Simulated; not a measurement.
# C3H2S3: a spread of methods and bases

How do the results and run time of C3H2S3 respond when the settings are drawn wide?

Program: an electronic-structure code, Gaussian basis. Level of theory: the settings change from run to run. These are calculated values, not measurements.

### Step 1. The molecule

An earlier PBE0-D4 in a triple-zeta def2 set relaxation fixed the geometry.

SMILES `S=c1sccs1`, 8 atoms, charge 0, spin multiplicity 1.

Atoms are counted from 1 here; the program's logs count them from 0.

Bond lengths: S1–C2 1.632 Å, C2–S3 1.738 Å, C2–S6 1.738 Å, S3–C4 1.722 Å, C4–C5 1.338 Å, C4–H7 1.082 Å, C5–S6 1.722 Å, C5–H8 1.082 Å. Angles: S1–C2–S3 124.2°, S1–C2–S6 124.2°, S3–C2–S6 111.6°, C2–S3–C4 97.7°, S3–C4–C5 116.5°, S3–C4–H7 118.6°, C5–C4–H7 124.9°, C4–C5–S6 116.5°, C4–C5–H8 124.9°, S6–C5–H8 118.6°, C2–S6–C5 97.7°.

### Step 2. B97/def2-TZVP

Options: finite nuclei.

in.yaml

```yaml
crystal:
  periodic: [false, false, false]
  atoms:
    - {symbol: S, position_ang: [0.911024, -0.924843, 2.872631]}
    - {symbol: C, position_ang: [0.439463, -0.446111, 1.385696]}
    - {symbol: S, position_ang: [1.399390, -0.633811, -0.050562]}
    - {symbol: C, position_ang: [0.290078, 0.071778, -1.162775]}
    - {symbol: C, position_ang: [-0.866234, 0.513124, -0.653971]}
    - {symbol: S, position_ang: [-1.084792, 0.314434, 1.042556]}
    - {symbol: H, position_ang: [0.568553, 0.127902, -2.206544]}
    - {symbol: H, position_ang: [-1.657470, 0.977548, -1.227041]}
basis:
  gaussian: {orbitals: def2-TZVP, nuclear_model: gaussian}
hamiltonian: {xc: {name: B97}}
```

Run with:

```console
$ dft run in.yaml --threads 4 --pin off --events-out ev --progress --plain --max-ram 10444MiB
```

Log:

```text
Functional definition: B97
  name "B97"
  cite "Becke, J. Chem. Phys. 107, 8554 (1997) doi:10.1063/1.475007"
  parameter cx = 0.1943
  parameter cx0 = 0.8094
  parameter cx1 = 0.5073
  parameter cx2 = 0.7481
  parameter css0 = 0.1737
  parameter css1 = 2.3487
  parameter css2 = -2.4868
  parameter cos0 = 0.9454
  parameter cos1 = 0.7471
  parameter cos2 = -4.5961
  exchange = spin_sum(e_x_unif_s*poly(b97_u_x, cx0, cx1, cx2)) + cx*exact_x
  correlation = spin_sum(e_c_pw_same_spin*poly(b97_u_same, css0, css1, css2))
      + integral(e_c_pw_opposite_spin*poly(b97_u_opposite, cos0, cos1, cos2))
1441 factors; their error is unknown
mean field evaluation 1: about -35637.4512 eV, gradient 6.0e1 eV
mean field evaluation 2: about -35624.6100 eV, gradient 9.1e1 eV
mean field evaluation 4: about -35645.5472 eV, gradient 1.1e1 eV
mean field evaluation 8: about -35645.8878 eV, gradient 2.8e-1 eV
mean field evaluation 16: about -35645.9370 eV, gradient 8.3e-5 eV
mean field -35645.93699953 eV, -1309.9640230488 hartree, gradient 3.9e-5 eV, S^2 0.000000; 0 other end points of the search recorded, 0 dependent functions left out
reference -35645.93702257 eV, -1309.9640238957 hartree; 34, 34 occupied and 182, 182 virtual orbitals, 1441 factors
Total energy: -35645.93702257 eV, -1309.9640238957 hartree
```

Wall time 5.5 s (4 threads of Arm Neoverse V1, shared host); peak memory 0.52 GiB.

### Step 3. B97M-V/def2-TZVPD

Options: charge +1, multiplicity 2.

Edit in.yaml of step 2 so:

```diff
@@ -12,3 +12,5 @@
 basis:
-  gaussian: {orbitals: def2-TZVP, nuclear_model: gaussian}
-hamiltonian: {xc: {name: B97}}
+  gaussian: {orbitals: def2-TZVPD}
+total_charge: 1
+magnetization: {spin_polarized: true, initial_magnetization: 1}
+hamiltonian: {xc: {name: B97M-V}}
```

Same command.

Log:

```text
Functional definition: B97M-V
  name "B97M-V"
  cite "Mardirossian & Head-Gordon, J. Chem. Phys. 142, 074111 (2015) doi:10.1063/1.4907719"
  cite "Becke, J. Chem. Phys. 107, 8554 (1997) doi:10.1063/1.475007"
  cite "Vydrov & Van Voorhis, J. Chem. Phys. 133, 244103 (2010) doi:10.1063/1.3521275"
  # Of w^i u^j: cxij and so on, Table III.
  parameter cx00 = 1.000
  parameter cx01 = 1.308
  parameter cx02 = 1.901
  parameter cx10 = 0.416
  parameter cx11 = 3.070
  parameter css00 = 1.000
  parameter css02 = -1.855
  parameter css10 = -5.668
  parameter css32 = -20.497
  parameter css42 = -20.364
  parameter cos00 = 1.000
  parameter cos01 = 1.573
  parameter cos03 = -6.298
  parameter cos10 = 2.535
  parameter cos32 = -6.427
  parameter b = 6.0
  parameter c = 0.01
  gx(w, u) = cx00 + cx01*u + cx02*u^2 + (cx10 + cx11*u)*w
  gss(w, u) = css00 + css02*u^2 + css10*w + (css32*w^3 + css42*w^4)*u^2
  gos(w, u) = cos00 + cos01*u + cos03*u^3 + cos10*w + cos32*w^3*u^2
  exchange = spin_sum(e_x_unif_s*gx(b97_w, b97_u_x))
  correlation = spin_sum(e_c_pw_mod_same_spin*gss(b97_w, b97_u_same))
      + integral(e_c_pw_mod_opposite_spin*gos(b97_w_opposite, b97_u_opposite)) + vv10(b, c)
1503 factors; their error is unknown
mean field evaluation 1: about -35613.9729 eV, gradient 6.5e1 eV
mean field evaluation 2: about -35495.8336 eV, gradient 1.5e2 eV
mean field evaluation 4: about -35618.8688 eV, gradient 5.1e1 eV
mean field evaluation 8: about -35635.1733 eV, gradient 7.2e-1 eV
mean field evaluation 16: about -35635.1647 eV, gradient 1.3e-1 eV
mean field evaluation 32: about -35635.1649 eV, gradient 1.3e-4 eV
mean field -35635.16493979 eV, -1309.5681571550 hartree, gradient 7.8e-6 eV, S^2 0.764644; 3 other end points of the search recorded, 0 dependent functions left out
reference -35635.16501432 eV, -1309.5681598939 hartree; 34, 33 occupied and 233, 234 virtual orbitals, 1503 factors
Total energy: -35635.16501432 eV, -1309.5681598939 hartree
```

It took 77 s on 4 threads of Arm Neoverse V1, shared host; peak memory 1.3 GiB.

⟨S²⟩ 0.765.

### Step 4. wB97X/cc-pVDZ

Set apart from the defaults: finite nuclei, relativity set to scalar.

Edit in.yaml of step 3 so:

```diff
@@ -12,5 +12,4 @@
 basis:
-  gaussian: {orbitals: def2-TZVPD}
-total_charge: 1
-magnetization: {spin_polarized: true, initial_magnetization: 1}
-hamiltonian: {xc: {name: B97M-V}}
+  gaussian: {orbitals: cc-pVDZ, nuclear_model: gaussian}
+hamiltonian: {xc: {name: wB97X}, pseudopotentials: {relativity: scalar}}
+output: {forces: true}
```

The command is unchanged.

Log:

```text
Functional definition: wB97X
  name "wB97X"
  cite "Chai & Head-Gordon, J. Chem. Phys. 128, 084106 (2008) doi:10.1063/1.2834918"
  cite "Becke, J. Chem. Phys. 107, 8554 (1997) doi:10.1063/1.475007"
  parameter omega = 0.3/bohr
  parameter cx = 0.157706
  parameter cx1 = 0.726479
  parameter cx2 = 1.04760
  parameter cx3 = -5.70635
  parameter cx4 = 13.2794
  parameter css1 = -4.33879
  parameter css2 = 18.2308
  parameter css3 = -31.7430
  parameter css4 = 17.2901
  parameter cos1 = 2.37031
  parameter cos2 = -11.3995
  parameter cos3 = 6.58405
  parameter cos4 = -3.78132
  # The coefficients of nought are those of the uniform gas.
  exchange = spin_sum(e_x_unif_sr(omega)*poly(b97_u_x, 1 - cx, cx1, cx2, cx3, cx4)) + cx*exact_x_sr(omega)
      + exact_x_lr(omega)
  correlation = spin_sum(e_c_pw_same_spin*poly(b97_u_same, 1, css1, css2, css3, css4))
      + integral(e_c_pw_opposite_spin*poly(b97_u_opposite, 1, cos1, cos2, cos3, cos4))
1062 factors; integrals over basis functions are off by at most 1.2e-3 eV
308 factors; integrals over basis functions are off by at most 6.1e-6 eV
mean field evaluation 1: about -35725.1170 eV, gradient 2.7e1 eV
mean field evaluation 2: about -35725.7176 eV, gradient 2.5e1 eV
mean field evaluation 4: about -35727.2917 eV, gradient 2.1e0 eV
mean field evaluation 8: about -35727.5067 eV, gradient 2.5e-1 eV
mean field evaluation 16: about -35727.5072 eV, gradient 2.2e-4 eV
mean field -35727.50723122 eV, -1312.9616737732 hartree, gradient 5.0e-5 eV, S^2 0.000000; 0 other end points of the search recorded, 0 dependent functions left out
the calculation of the forces begins
reference -35727.50720557 eV, -1312.9616728305 hartree; 34, 34 occupied and 72, 72 virtual orbitals, 1062 factors
Total energy: -35727.50720557 eV, -1312.9616728305 hartree
Relativity: scalar
Atom 0 at     0.911024    -0.924843     2.872631 Å, force     0.094501    -0.095875     0.297934 eV/Å
Atom 1 at     0.439463    -0.446111     1.385696 Å, force    -0.011820     0.011827    -0.037142 eV/Å
Atom 2 at     1.399390    -0.633811    -0.050562 Å, force     0.680798    -0.316633     0.023173 eV/Å
Atom 3 at     0.290078     0.071778    -1.162775 Å, force    -0.260627     0.134575    -0.085195 eV/Å
Atom 4 at    -0.866234     0.513124    -0.653971 Å, force     0.149336    -0.021627    -0.265554 eV/Å
Atom 5 at    -1.084792     0.314434     1.042556 Å, force    -0.501119     0.134368     0.543172 eV/Å
Atom 6 at     0.568553     0.127902    -2.206544 Å, force     0.078520     0.017865    -0.305994 eV/Å
Atom 7 at    -1.657470     0.977548    -1.227041 Å, force    -0.229589     0.135500    -0.170393 eV/Å
Dipole moment:    -0.278281     0.282500    -0.877469 e Å
```

It took 4.2 s on 4 threads of Arm Neoverse V1, shared host; peak memory 0.32 GiB.

Largest force 0.751 eV/Å, dipole 4.63 D.

### Step 5. SVWN5/cc-pVDZ

Set apart from the defaults: atoms shaken by 0.15 Å.

in.yaml

```yaml
crystal:
  periodic: [false, false, false]
  atoms:
    - {symbol: S, position_ang: [0.703581, -1.010140, 3.042869]}
    - {symbol: C, position_ang: [0.510278, -0.511005, 1.533872]}
    - {symbol: S, position_ang: [1.341847, -0.641213, -0.257933]}
    - {symbol: C, position_ang: [0.312960, 0.449131, -1.282789]}
    - {symbol: C, position_ang: [-0.703731, 0.482400, -0.663087]}
    - {symbol: S, position_ang: [-0.817836, 0.238631, 0.903726]}
    - {symbol: H, position_ang: [0.710730, 0.291281, -2.083402]}
    - {symbol: H, position_ang: [-1.816452, 0.904148, -1.282850]}
basis:
  gaussian: {orbitals: cc-pVDZ}
hamiltonian: {xc: {name: SVWN5}}
output: {forces: true}
```

Launched as before.

Log:

```text
Functional definition: SVWN5
  name "SVWN5"
  cite "Dirac, Proc. Camb. Phil. Soc. 26, 376 (1930) doi:10.1017/S0305004100016108"
  cite "Slater, Phys. Rev. 81, 385 (1951) doi:10.1103/PhysRev.81.385"
  cite "Vosko, Wilk & Nusair, Can. J. Phys. 58, 1200 (1980) doi:10.1139/p80-159"
  exchange = slater_x
  correlation = vwn5_c
1409 factors; their error is unknown
mean field evaluation 1: about -35491.5803 eV, gradient 7.3e1 eV
mean field evaluation 2: about -35430.8721 eV, gradient 1.5e2 eV
mean field evaluation 4: about -35501.1878 eV, gradient 3.4e1 eV
mean field evaluation 8: about -35504.7337 eV, gradient 1.4e0 eV
mean field evaluation 16: about -35504.6829 eV, gradient 4.8e-4 eV
mean field -35504.68286670 eV, -1304.7730294129 hartree, gradient 4.0e-5 eV, S^2 0.000000; 0 other end points of the search recorded, 0 dependent functions left out
the calculation of the forces begins
reference -35504.68289562 eV, -1304.7730304757 hartree; 34, 34 occupied and 72, 72 virtual orbitals, 1409 factors
Total energy: -35504.68289562 eV, -1304.7730304757 hartree
Atom 0 at     0.703581    -1.010140     3.042869 Å, force     0.668276    -0.338644     0.537507 eV/Å
Atom 1 at     0.510278    -0.511005     1.533872 Å, force     1.340489    -0.178779    -3.833517 eV/Å
Atom 2 at     1.341847    -0.641213    -0.257933 Å, force     3.383202    -0.638265     1.258653 eV/Å
Atom 3 at     0.312960     0.449131    -1.282789 Å, force     7.615901    -2.177771     5.165723 eV/Å
Atom 4 at    -0.703731     0.482400    -0.663087 Å, force   -14.344610     4.126466    -0.012012 eV/Å
Atom 5 at    -0.817836     0.238631     0.903726 Å, force    -5.704098     1.080583     5.662225 eV/Å
Atom 6 at     0.710730     0.291281    -2.083402 Å, force     4.212465    -0.931362   -10.941686 eV/Å
Atom 7 at    -1.816452     0.904148    -1.282850 Å, force     2.828375    -0.942228     2.163106 eV/Å
Dipole moment:    -0.295594     0.229639    -0.622040 e Å
```

Wall time 0.8 s (4 threads of Arm Neoverse V1, shared host).

Largest force 14.926 eV/Å, dipole 3.49 D.

### Step 6. CAM-B3LYP/def2-mTZVPP

Options: the search for lower states set to off.

in.yaml

```yaml
crystal:
  periodic: [false, false, false]
  atoms:
    - {symbol: S, position_ang: [0.911024, -0.924843, 2.872631]}
    - {symbol: C, position_ang: [0.439463, -0.446111, 1.385696]}
    - {symbol: S, position_ang: [1.399390, -0.633811, -0.050562]}
    - {symbol: C, position_ang: [0.290078, 0.071778, -1.162775]}
    - {symbol: C, position_ang: [-0.866234, 0.513124, -0.653971]}
    - {symbol: S, position_ang: [-1.084792, 0.314434, 1.042556]}
    - {symbol: H, position_ang: [0.568553, 0.127902, -2.206544]}
    - {symbol: H, position_ang: [-1.657470, 0.977548, -1.227041]}
basis:
  gaussian: {orbitals: def2-mTZVPP}
hamiltonian: {xc: {name: CAM-B3LYP}}
scf: {lower_state_search: off}
```

Launched as before.

Log:

```text
Functional definition: CAM-B3LYP
  name "CAM-B3LYP"
  cite "Yanai, Tew & Handy, Chem. Phys. Lett. 393, 51 (2004) doi:10.1016/j.cplett.2004.06.011"
  cite "Iikura, Tsuneda, Yanai & Hirao, J. Chem. Phys. 115, 3540 (2001) doi:10.1063/1.1383587"
  cite "Becke, Phys. Rev. A 38, 3098 (1988) doi:10.1103/PhysRevA.38.3098"
  cite "Lee, Yang & Parr, Phys. Rev. B 37, 785 (1988) doi:10.1103/PhysRevB.37.785"
  cite "Vosko, Wilk & Nusair, Can. J. Phys. 58, 1200 (1980) doi:10.1139/p80-159"
  parameter alpha = 0.19
  parameter beta = 0.46
  parameter omega = 0.33/bohr
  parameter ac = 0.81
  # Exact exchange under (alpha + beta erf(omega r))/r, Becke's under what is left of 1/r.
  exchange = (1 - alpha - beta)*b88_x + beta*b88_x_sr(omega) + alpha*exact_x + beta*exact_x_lr(omega)
  correlation = (1 - ac)*vwn5_c + ac*lyp_c
these checks for a lower state are left out or cut short: stability, starts, cluster_reference, orbital_swaps, neighbouring_geometries, increment
1421 factors; their error is unknown
397 factors; integrals over basis functions are off by at most 2.1e-5 eV
mean field evaluation 1: about -35645.3516 eV, gradient 4.0e1 eV
mean field evaluation 2: about -35645.3427 eV, gradient 4.0e1 eV
mean field evaluation 4: about -35649.0836 eV, gradient 2.2e0 eV
mean field evaluation 8: about -35649.1002 eV, gradient 1.3e-1 eV
mean field evaluation 16: about -35649.2334 eV, gradient 1.1e-4 eV
mean field -35649.23338017 eV, -1310.0851628031 hartree, gradient 9.6e-6 eV, S^2 0.000000; 0 other end points of the search recorded, 0 dependent functions left out
reference -35649.23349619 eV, -1310.0851670667 hartree; 34, 34 occupied and 114, 114 virtual orbitals, 1421 factors
Total energy: -35649.23349619 eV, -1310.0851670667 hartree
Checks for a lower state left out: stability, starts, cluster_reference, orbital_swaps, neighbouring_geometries, increment
```

Wall time 1.4 s (4 threads of Arm Neoverse V1, shared host); peak memory 0.38 GiB.

(Continued in part 2 of 2.)
